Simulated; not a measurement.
**SiO (triplet): one geometry, many settings**

What do other methods and options give for SiO (triplet) at this geometry, and how long do they take?

The runs use an electronic-structure code, Gaussian basis; the settings change from run to run.

19 further runs of the same task are left out: 8 that didn't finish, 11 set aside as unsound or not needed.

## 1. What is computed

The geometry is a PBE0/def2-TZVP stationary point (not a proven minimum).

2 atoms, charge 0, spin multiplicity 3.

Atoms are counted from 1 here; the program's logs count them from 0.

Bond lengths: Si1–O2 1.724 Å.

## 2. HF/6-31++G**

in.yaml reads:

```yaml
crystal:
  periodic: [false, false, false]
  atoms:
    - {symbol: Si, position_ang: [0.000000, 0.000000, 0.000000]}
    - {symbol: O, position_ang: [0.000000, 0.000000, 1.723500]}
basis:
  gaussian: {orbitals: "6-31++G**"}
magnetization: {spin_polarized: false, initial_magnetization: 2}
hamiltonian: {xc: hf}
scf: {lower_state_search: full}
output: {forces: true, orbitals: {seedname: orbitals}}
```

Launch:

```
> dft run in.yaml --threads 1 --pin off --events-out ev --progress --plain --max-ram 2393MiB
```

Standard output:

```text
Functional definition: HF
  name "HF"
  cite "Fock, Z. Phys. 61, 126 (1930) doi:10.1007/BF01340294"
  parent pbe
  exchange = exact_x
  correlation = 0
354 factors; integrals over basis functions are off by at most 1.3e-3 eV
mean field evaluation 1: about -9890.1716 eV, gradient 3.9e1 eV
mean field evaluation 2: about -9890.1902 eV, gradient 3.9e1 eV
mean field evaluation 4: about -9894.7421 eV, gradient 3.8e0 eV
mean field evaluation 8: about -9895.1886 eV, gradient 1.0e0 eV
mean field evaluation 16: about -9895.1999 eV, gradient 6.5e-4 eV
mean field evaluation 32: about -9896.4364 eV, gradient 5.1e-2 eV
mean field evaluation 64: about -9896.2280 eV, gradient 2.0e0 eV
mean field evaluation 96: about -9895.4276 eV, gradient 1.1e0 eV
mean field evaluation 128: about -9896.1500 eV, gradient 9.1e0 eV
mean field evaluation 160: about -9889.9120 eV, gradient 9.6e0 eV
mean field evaluation 192: about -9890.4529 eV, gradient 2.6e0 eV
mean field evaluation 224: about -9895.1999 eV, gradient 9.7e-5 eV
mean field evaluation 256: about -9896.1446 eV, gradient 3.4e-2 eV
mean field evaluation 288: about -9894.0108 eV, gradient 3.5e0 eV
mean field evaluation 320: about -9896.1446 eV, gradient 1.5e-4 eV
mean field -9896.43649003 eV, -363.6873329628 hartree, gradient 1.5e-5 eV, S^2 2.000000; 11 other end points of the search recorded, 0 dependent functions left out
the calculation of the forces begins
reference -9896.43649003 eV, -363.6873329628 hartree; 12, 10 occupied and 30, 32 virtual orbitals, 354 factors
Total energy: -9896.43649003 eV, -363.6873329628 hartree
Atom 0 at     0.000000     0.000000     0.000000 Å, force    -0.000000     0.000000     0.107061 eV/Å
Atom 1 at     0.000000     0.000000     1.723500 Å, force    -0.000000    -0.000000    -0.107061 eV/Å
Dipole moment:     0.000000     0.000000    -0.257467 e Å
```

Run time: 0.45 s. Hardware: 1 thread of AMD EPYC 9R45, shared host.

## 3. NEVPT4(SD)(6,5)/cc-pVDZ

in.yaml reads:

```yaml
crystal:
  periodic: [false, false, false]
  atoms:
    - {symbol: Si, position_ang: [0.000000, 0.000000, 0.000000]}
    - {symbol: O, position_ang: [0.000000, 0.000000, 1.723500]}
basis:
  gaussian: {orbitals: cc-pVDZ}
magnetization: {spin_polarized: false, initial_magnetization: 2}
correlation: {method: fic_nevpt4_sd, electrons: outside_noble_gas, active_space: {window: {electrons: 6, orbitals: 5}}}
```

Launched as before.

Standard output:

```text
Functional definition: HF
  name "HF"
  cite "Fock, Z. Phys. 61, 126 (1930) doi:10.1007/BF01340294"
  parent pbe
  exchange = exact_x
  correlation = 0
314 factors; integrals over basis functions are off by at most 6.1e-4 eV
mean field evaluation 1: about -9890.9397 eV, gradient 3.6e1 eV
mean field evaluation 2: about -9890.9632 eV, gradient 3.6e1 eV
mean field evaluation 4: about -9895.1568 eV, gradient 2.8e0 eV
mean field evaluation 8: about -9895.5934 eV, gradient 6.9e-1 eV
mean field evaluation 16: about -9895.5995 eV, gradient 1.4e-4 eV
mean field evaluation 32: about -9896.8051 eV, gradient 5.7e-2 eV
mean field evaluation 64: about -9895.5672 eV, gradient 1.8e0 eV
mean field evaluation 96: about -9892.0143 eV, gradient 6.2e-1 eV
mean field evaluation 128: about -9896.7033 eV, gradient 1.8e0 eV
mean field evaluation 160: about -9896.5482 eV, gradient 6.3e0 eV
mean field evaluation 192: about -9892.7795 eV, gradient 5.8e-1 eV
mean field evaluation 224: about -9895.5967 eV, gradient 3.4e-1 eV
mean field -9896.80514312 eV, -363.7008807141 hartree, gradient 4.9e-6 eV, S^2 2.000000; 17 other end points of the search recorded, 0 dependent functions left out
reference -9896.80514312 eV, -363.7008807141 hartree; 12, 10 occupied and 20, 22 virtual orbitals, 314 factors
state -9897.31317641 eV, -363.7195505932 hartree
state -9897.31317641 eV, -363.7195505932 hartree; corrected -9903.06732336 eV, -363.9310115933 hartree
state -9897.27008150 eV, -363.7179668845 hartree
state -9897.27008150 eV, -363.7179668845 hartree; corrected -9903.10141167 eV, -363.9322643157 hartree
state -9897.27008150 eV, -363.7179668845 hartree; corrected -9903.10141167 eV, -363.9322643157 hartree
state -9897.25368532 eV, -363.7173643361 hartree
state -9897.25368532 eV, -363.7173643361 hartree; corrected -9903.38411591 eV, -363.9426535050 hartree
state -9897.25368532 eV, -363.7173643361 hartree; corrected -9903.38411591 eV, -363.9426535050 hartree
the orbitals are reached from a further start. From the first start the search ends at -9897.31315133 eV, -363.7195496717 hartree
WARN: the results are in doubt because another end's mean lies 0.059 eV lower, and its corrected mean 0.317 eV higher
Total energy: -9903.38411591 eV, -363.9426535050 hartree
In doubt: another end's mean lies 0.059 eV lower, and its corrected mean 0.317 eV higher
```

Run time: 1.7 s. Hardware: 1 thread of AMD EPYC 9R45, shared host.

From the report: 28 determinants; active occupations 1.96, 1.50, 1.50, 0.52, 0.52. The program marks this result as in doubt; its last lines say why.

## 4. CASCI(8,5)/cc-pVDZ

in.yaml: that of step 3 with these lines changed.

```diff
@@ -8,2 +8,3 @@
 magnetization: {spin_polarized: false, initial_magnetization: 2}
-correlation: {method: fic_nevpt4_sd, electrons: outside_noble_gas, active_space: {window: {electrons: 6, orbitals: 5}}}
+correlation: {active_space: {window: {electrons: 8, orbitals: 5}, fixed_orbitals: true}}
+accuracy: high
```

The command is unchanged.

Standard output:

```text
Functional definition: HF
  name "HF"
  cite "Fock, Z. Phys. 61, 126 (1930) doi:10.1007/BF01340294"
  parent pbe
  exchange = exact_x
  correlation = 0
587 factors; integrals over basis functions are off by at most 3.4e-9 eV
mean field evaluation 1: about -9890.9412 eV, gradient 3.6e1 eV
mean field evaluation 2: about -9890.9631 eV, gradient 3.6e1 eV
mean field evaluation 4: about -9895.1603 eV, gradient 2.8e0 eV
mean field evaluation 8: about -9895.5970 eV, gradient 6.9e-1 eV
mean field evaluation 16: about -9895.5996 eV, gradient 1.8e-4 eV
mean field evaluation 32: about -9895.5996 eV, gradient 4.4e-7 eV
mean field evaluation 64: about -9896.8069 eV, gradient 1.0e-1 eV
mean field evaluation 96: about -9895.5996 eV, gradient 2.0e-7 eV
mean field evaluation 128: about -9892.2676 eV, gradient 2.1e0 eV
mean field evaluation 160: about -9896.1602 eV, gradient 3.7e0 eV
mean field evaluation 192: about -9895.5996 eV, gradient 4.1e-3 eV
mean field evaluation 224: about -9892.7760 eV, gradient 5.8e-1 eV
mean field evaluation 256: about -9895.5874 eV, gradient 5.4e-1 eV
mean field -9896.80520146 eV, -363.7008828583 hartree, gradient 5.1e-8 eV, S^2 2.000000; 17 other end points of the search recorded, 0 dependent functions left out
reference -9896.80520146 eV, -363.7008828583 hartree; 12, 10 occupied and 20, 22 virtual orbitals, 587 factors
state -9896.80639152 eV, -363.7009265921 hartree
Total energy: -9896.80639152 eV, -363.7009265921 hartree
```

Run time: 0.51 s. Hardware: 1 thread of AMD EPYC 9R45, shared host.

From the report: 9 determinants; active occupations 2.00, 2.00, 2.00, 1.00, 1.00.

## 5. BCCD(T) on ROHF/cc-pVDZ

in.yaml: that of step 4 with these lines changed.

```diff
@@ -8,3 +8,3 @@
 magnetization: {spin_polarized: false, initial_magnetization: 2}
-correlation: {active_space: {window: {electrons: 8, orbitals: 5}, fixed_orbitals: true}}
+correlation: {method: bccd_t, electrons: outside_noble_gas}
 accuracy: high
```

The command is unchanged.

Standard output:

```text
Functional definition: HF
  name "HF"
  cite "Fock, Z. Phys. 61, 126 (1930) doi:10.1007/BF01340294"
  parent pbe
  exchange = exact_x
  correlation = 0
587 factors; integrals over basis functions are off by at most 3.4e-9 eV
mean field evaluation 1: about -9890.9412 eV, gradient 3.6e1 eV
mean field evaluation 2: about -9890.9631 eV, gradient 3.6e1 eV
mean field evaluation 4: about -9895.1603 eV, gradient 2.8e0 eV
mean field evaluation 8: about -9895.5970 eV, gradient 6.9e-1 eV
mean field evaluation 16: about -9895.5996 eV, gradient 1.8e-4 eV
mean field evaluation 32: about -9895.5996 eV, gradient 4.4e-7 eV
mean field evaluation 64: about -9896.8069 eV, gradient 1.0e-1 eV
mean field evaluation 96: about -9892.6065 eV, gradient 2.4e1 eV
mean field evaluation 128: about -9895.5294 eV, gradient 1.3e1 eV
mean field evaluation 160: about -9892.0144 eV, gradient 6.2e-1 eV
mean field evaluation 192: about -9896.7958 eV, gradient 5.1e-1 eV
mean field evaluation 224: about -9895.5996 eV, gradient 7.1e-5 eV
mean field evaluation 256: about -9892.7791 eV, gradient 6.0e-1 eV
mean field evaluation 288: about -9891.1303 eV, gradient 1.3e1 eV
mean field evaluation 320: about -9895.4123 eV, gradient 1.5e0 eV
mean field evaluation 352: about -9891.9400 eV, gradient 8.8e-1 eV
mean field evaluation 384: about -9896.4890 eV, gradient 4.8e-3 eV
mean field evaluation 416: about -9889.6316 eV, gradient 3.4e-3 eV
mean field evaluation 448: about -9892.1196 eV, gradient 1.4e1 eV
mean field evaluation 480: about -9896.4872 eV, gradient 3.1e-1 eV
mean field evaluation 512: about -9891.9590 eV, gradient 2.2e-3 eV
mean field evaluation 544: about -9895.1585 eV, gradient 2.8e0 eV
mean field evaluation 576: about -9890.8502 eV, gradient 6.1e-1 eV
mean field evaluation 608: about -9890.5715 eV, gradient 6.2e-1 eV
mean field evaluation 640: about -9889.6314 eV, gradient 4.2e-1 eV
mean field evaluation 672: about -9883.6304 eV, gradient 5.8e1 eV
mean field evaluation 704: about -9896.8052 eV, gradient 3.7e-3 eV
mean field evaluation 736: about -9895.5978 eV, gradient 3.9e-1 eV
mean field evaluation 768: about -9892.7439 eV, gradient 2.2e0 eV
mean field evaluation 800: about -9891.4546 eV, gradient 3.2e1 eV
mean field evaluation 832: about -9895.5648 eV, gradient 9.6e-1 eV
mean field evaluation 864: about -9890.1001 eV, gradient 9.8e-1 eV
mean field evaluation 896: about -9889.9194 eV, gradient 1.8e1 eV
mean field evaluation 928: about -9886.5022 eV, gradient 1.3e1 eV
mean field -9896.80520146 eV, -363.7008828583 hartree, gradient 5.1e-8 eV, S^2 2.000000; 17 other end points of the search recorded, 0 dependent functions left out
mean field evaluation 960: about -9895.8229 eV, gradient 8.3e-1 eV
mean field evaluation 992: about -9897.0380 eV, gradient 2.4e-1 eV
mean field evaluation 1024: about -9896.7067 eV, gradient 4.9e-1 eV
mean field evaluation 1056: about -9897.0333 eV, gradient 6.1e-1 eV
mean field evaluation 1088: about -9895.8759 eV, gradient 1.9e-4 eV
determinant -9896.80520146 eV, -363.7008828583 hartree, with singles and doubles -9903.12814042 eV, -363.9332465790 hartree
determinant -9896.48900013 eV, -363.6892626734 hartree, with singles and doubles -9902.77714737 eV, -363.9203478223 hartree
determinant -9895.59955671 eV, -363.6565762307 hartree, with singles and doubles -9902.62497056 eV, -363.9147554279 hartree
determinant -9891.95897448 eV, -363.5227873016 hartree, with singles and doubles -9899.19130915 eV, -363.7885706985 hartree
determinant -9896.80520146 eV, -363.7008828583 hartree, with singles and doubles -9903.13494843 eV, -363.9334967690 hartree
determinant -9896.48900013 eV, -363.6892626734 hartree, with singles and doubles -9902.77893511 eV, -363.9204135206 hartree
determinant -9895.59955671 eV, -363.6565762307 hartree, with singles and doubles -9902.64406974 eV, -363.9154573097 hartree
6 core orbitals not correlated: weight in the atoms' cores, before any rotation towards them, 1.000 or more for the frozen orbitals, at most 0.000 for the correlated occupied ones
reference -9896.80520146 eV, -363.7008828583 hartree; 6, 4 occupied and 20, 22 virtual orbitals, 587 factors
second order -5.44078296 eV of doubles, -0.13896384 eV of singles
cycle   1  -6.31440304 eV  change    1.5e-2 eV  update   1.2e-2
cycle   2  -6.31356648 eV  change    8.4e-4 eV  update   3.3e-3
cycle   3  -6.31345263 eV  change    1.1e-4 eV  update   1.5e-3
cycle   4  -6.31200084 eV  change    1.5e-3 eV  update   6.4e-4
cycle   5  -6.31190270 eV  change    9.8e-5 eV  update   4.0e-4
cycle   6  -6.31184792 eV  change    5.5e-5 eV  update   2.4e-4
cycle   7  -6.31167862 eV  change    1.7e-4 eV  update   1.5e-4
cycle   8  -6.31157788 eV  change    1.0e-4 eV  update   9.2e-5
cycle   9  -6.31153789 eV  change    4.0e-5 eV  update   5.0e-5
cycle  10  -6.31152842 eV  change    9.5e-6 eV  update   2.2e-5
cycle  11  -6.31153423 eV  change   -5.8e-6 eV  update   1.0e-5
cycle  12  -6.31153363 eV  change    6.0e-7 eV  update   4.7e-6
cycle  13  -6.31153556 eV  change   -1.9e-6 eV  update   2.1e-6
cycle  14  -6.31153550 eV  change    6.8e-8 eV  update   8.3e-7
cycle  15  -6.31153542 eV  change    7.9e-8 eV  update   3.9e-7
cycle  16  -6.31153530 eV  change    1.2e-7 eV  update   1.8e-7
cycle  17  -6.31153533 eV  change   -2.9e-8 eV  update   8.6e-8
cycle  18  -6.31153532 eV  change    9.2e-9 eV  update   5.3e-8
cycle  19  -6.31153535 eV  change   -3.2e-8 eV  update   3.5e-8
cycle  20  -6.31153491 eV  change    4.4e-7 eV  update   9.2e-8
cycle  21  -6.31153493 eV  change   -1.4e-8 eV  update   4.6e-8
cycle  22  -6.31153487 eV  change    5.1e-8 eV  update   2.2e-8
cycle  23  -6.31153487 eV  change    6.9e-9 eV  update   1.4e-8
cycle  24  -6.31153487 eV  change   1.8e-10 eV  update   8.6e-9
cycle  25  -6.31153486 eV  change    3.4e-9 eV  update   4.7e-9
cycle  26  -6.31153486 eV  change    1.8e-9 eV  update   2.4e-9
cycle  27  -6.31153486 eV  change   6.5e-10 eV  update   1.2e-9
perturbative correction -0.18228280 eV, -0.0066987693 hartree
Total energy: -9903.29901912 eV, -363.9395262557 hartree
```

Wall time 2.1 s (1 thread of AMD EPYC 9R45, shared host).

From the report: correlation -6.4938 eV; largest double amplitude 0.09.

## 6. NEVPT2(10,8)/cc-pVDZ

in.yaml: that of step 5 with these lines changed.

```diff
@@ -8,3 +8,2 @@
 magnetization: {spin_polarized: false, initial_magnetization: 2}
-correlation: {method: bccd_t, electrons: outside_noble_gas}
-accuracy: high
+correlation: {method: sc_nevpt2, electrons: all, active_space: {window: {electrons: 10, orbitals: 8}}}
```

The command is unchanged.

Standard output:

```text
Functional definition: HF
  name "HF"
  cite "Fock, Z. Phys. 61, 126 (1930) doi:10.1007/BF01340294"
  parent pbe
  exchange = exact_x
  correlation = 0
314 factors; integrals over basis functions are off by at most 6.1e-4 eV
mean field evaluation 1: about -9890.9397 eV, gradient 3.6e1 eV
mean field evaluation 2: about -9890.9632 eV, gradient 3.6e1 eV
mean field evaluation 4: about -9895.1568 eV, gradient 2.8e0 eV
mean field evaluation 8: about -9895.5934 eV, gradient 6.9e-1 eV
mean field evaluation 16: about -9895.5995 eV, gradient 1.4e-4 eV
mean field evaluation 32: about -9896.8051 eV, gradient 5.7e-2 eV
mean field evaluation 64: about -9895.5672 eV, gradient 1.8e0 eV
mean field evaluation 96: about -9892.0143 eV, gradient 6.2e-1 eV
mean field evaluation 128: about -9896.7033 eV, gradient 1.8e0 eV
mean field evaluation 160: about -9896.5482 eV, gradient 6.3e0 eV
mean field evaluation 192: about -9892.7795 eV, gradient 5.8e-1 eV
mean field evaluation 224: about -9895.5967 eV, gradient 3.4e-1 eV
mean field -9896.80514312 eV, -363.7008807141 hartree, gradient 4.9e-6 eV, S^2 2.000000; 17 other end points of the search recorded, 0 dependent functions left out
reference -9896.80514312 eV, -363.7008807141 hartree; 12, 10 occupied and 20, 22 virtual orbitals, 314 factors
state -9898.38139119 eV, -363.7588067622 hartree
state -9898.38139119 eV, -363.7588067622 hartree; corrected -9902.34522914 eV, -363.9044751203 hartree
state -9898.13762068 eV, -363.7498483613 hartree
state -9898.13762068 eV, -363.7498483613 hartree; corrected -9902.71546137 eV, -363.9180809036 hartree
state -9898.13762068 eV, -363.7498483613 hartree; corrected -9902.71546137 eV, -363.9180809036 hartree
the orbitals are reached from a further start. From the first start the search ends at -9898.38136841 eV, -363.7588059252 hartree
WARN: the results are in doubt because another end's mean lies 0.244 eV lower, and its corrected mean 0.370 eV higher
Total energy: -9902.71546137 eV, -363.9180809036 hartree
In doubt: another end's mean lies 0.244 eV lower, and its corrected mean 0.370 eV higher
```

It took 3.6 s on 1 thread of AMD EPYC 9R45, shared host.

From the report: 792 determinants; active occupations 2.00, 1.98, 1.96, 1.49, 1.49, 0.53, 0.53, 0.03. Mind the lines of doubt at the end of the log.

## 7. CCSD on ROHF/STO-3G

in.yaml reads:

```yaml
crystal:
  periodic: [false, false, false]
  atoms:
    - {symbol: Si, position_ang: [0.000000, 0.000000, 0.000000]}
    - {symbol: O, position_ang: [0.000000, 0.000000, 1.723500]}
basis:
  gaussian: {orbitals: STO-3G, point_charges: [{charge: 0.50, position_ang: [4.399, -0.810, -0.153]}]}
magnetization: {spin_polarized: false, initial_magnetization: 2}
correlation: {method: ccsd, electrons: outside_noble_gas}
scf: {lower_state_search: off}
output: {forces: true}
```

The command is unchanged.

Standard output:

```text
Functional definition: HF
  name "HF"
  cite "Fock, Z. Phys. 61, 126 (1930) doi:10.1007/BF01340294"
  parent pbe
  exchange = exact_x
  correlation = 0
these checks for a lower state are left out or cut short: starts, cluster_reference, orbital_swaps, neighbouring_geometries, increment
161 factors; integrals over basis functions are off by at most 2.3e-5 eV
mean field evaluation 1: about -9771.1345 eV, gradient 2.4e1 eV
mean field evaluation 2: about -9771.1624 eV, gradient 2.5e1 eV
mean field evaluation 4: about -9775.5580 eV, gradient 5.8e0 eV
mean field evaluation 8: about -9776.1756 eV, gradient 1.0e0 eV
mean field evaluation 16: about -9778.0405 eV, gradient 9.6e-4 eV
mean field -9778.04049224 eV, -359.3363602959 hartree, gradient 2.5e-8 eV, S^2 2.000000; 0 other end points of the search recorded, 0 dependent functions left out
6 core orbitals not correlated: weight in the atoms' cores, before any rotation towards them, 1.000 or more for the frozen orbitals, at most 0.000 for the correlated occupied ones
reference -9778.04049224 eV, -359.3363602959 hartree; 6, 4 occupied and 2, 4 virtual orbitals, 161 factors
second order -1.01105991 eV of doubles, -0.01669012 eV of singles
cycle   1  -1.18092903 eV  change   -1.5e-1 eV  update   8.3e-2
cycle   2  -1.33742039 eV  change   -1.6e-1 eV  update   3.2e-2
cycle   3  -1.40303316 eV  change   -6.6e-2 eV  update   2.3e-2
cycle   4  -1.41455389 eV  change   -1.2e-2 eV  update   1.1e-2
cycle   5  -1.42994161 eV  change   -1.5e-2 eV  update   8.6e-3
cycle   6  -1.43697322 eV  change   -7.0e-3 eV  update   7.6e-3
cycle   7  -1.45552533 eV  change   -1.9e-2 eV  update   6.7e-3
cycle   8  -1.48131132 eV  change   -2.6e-2 eV  update   4.9e-3
cycle   9  -1.48493998 eV  change   -3.6e-3 eV  update   2.7e-3
cycle  10  -1.48940915 eV  change   -4.5e-3 eV  update   1.4e-3
cycle  11  -1.48935336 eV  change    5.6e-5 eV  update   6.7e-4
cycle  12  -1.48961588 eV  change   -2.6e-4 eV  update   4.0e-4
cycle  13  -1.48961104 eV  change    4.8e-6 eV  update   3.2e-4
cycle  14  -1.48963347 eV  change   -2.2e-5 eV  update   2.7e-4
cycle  15  -1.48984561 eV  change   -2.1e-4 eV  update   2.2e-4
cycle  16  -1.48973294 eV  change    1.1e-4 eV  update   1.1e-4
cycle  17  -1.48969284 eV  change    4.0e-5 eV  update   6.4e-5
cycle  18  -1.48965808 eV  change    3.5e-5 eV  update   4.2e-5
cycle  19  -1.48968966 eV  change   -3.2e-5 eV  update   2.8e-5
cycle  20  -1.48970014 eV  change   -1.0e-5 eV  update   1.8e-5
cycle  21  -1.48972534 eV  change   -2.5e-5 eV  update   1.5e-5
cycle  22  -1.48974867 eV  change   -2.3e-5 eV  update   1.1e-5
cycle  23  -1.48977534 eV  change   -2.7e-5 eV  update   7.9e-6
cycle  24  -1.48979554 eV  change   -2.0e-5 eV  update   4.6e-6
cycle  25  -1.48980225 eV  change   -6.7e-6 eV  update   2.1e-6
cycle  26  -1.48980284 eV  change   -5.9e-7 eV  update   1.3e-6
cycle  27  -1.48980400 eV  change   -1.2e-6 eV  update   8.4e-7
cycle  28  -1.48980480 eV  change   -7.9e-7 eV  update   6.5e-7
cycle  29  -1.48980423 eV  change    5.7e-7 eV  update   5.3e-7
cycle  30  -1.48980390 eV  change    3.3e-7 eV  update   3.8e-7
cycle  31  -1.48980399 eV  change   -9.4e-8 eV  update   2.6e-7
cycle  32  -1.48980462 eV  change   -6.3e-7 eV  update   1.8e-7
cycle  33  -1.48980428 eV  change    3.5e-7 eV  update   1.3e-7
cycle  34  -1.48980420 eV  change    7.8e-8 eV  update   9.1e-8
cycle  35  -1.48980433 eV  change   -1.4e-7 eV  update   6.1e-8
cycle  36  -1.48980427 eV  change    6.0e-8 eV  update   5.5e-8
cycle  37  -1.48980431 eV  change   -3.3e-8 eV  update   3.1e-8
cycle  38  -1.48980425 eV  change    6.1e-8 eV  update   3.0e-8
cycle  39  -1.48980422 eV  change    2.3e-8 eV  update   2.2e-8
cycle  40  -1.48980424 eV  change   -2.0e-8 eV  update   2.0e-8
cycle  41  -1.48980426 eV  change   -2.0e-8 eV  update   1.7e-8
cycle  42  -1.48980426 eV  change    7.2e-9 eV  update   1.9e-8
cycle   1  -1.48980395 eV  update   9.0e-8
cycle   2  -1.48980392 eV  change    2.2e-8 eV  update   6.2e-8
cycle   3  -1.48980383 eV  change    9.8e-8 eV  update   4.2e-8
cycle   4  -1.48980384 eV  change   -1.5e-8 eV  update   2.5e-8
cycle   5  -1.48980386 eV  change   -2.3e-8 eV  update   2.0e-8
cycle   6  -1.48980390 eV  change   -3.4e-8 eV  update   1.8e-8
cycle   7  -1.48980395 eV  change   -5.3e-8 eV  update   1.4e-8
cycle   8  -1.48980398 eV  change   -2.7e-8 eV  update   8.3e-9
the calculation of the forces begins
Total energy: -9779.53029622 eV, -359.3911095823 hartree
Atom 0 at     0.000000     0.000000     0.000000 Å, force     0.012768    -0.002351    -0.649575 eV/Å
Atom 1 at     0.000000     0.000000     1.723500 Å, force    -0.013168     0.002425     0.654748 eV/Å
Dipole moment:    -0.042498     0.007825    -0.079770 e Å
Checks for a lower state left out: starts, cluster_reference, orbital_swaps, neighbouring_geometries, increment
```

Wall time 0.21 s (1 thread of AMD EPYC 9R45, shared host).

From the report: correlation -1.4898 eV; T1 0.031; largest double amplitude 0.25.

(Part 1 of 2 ends here.)
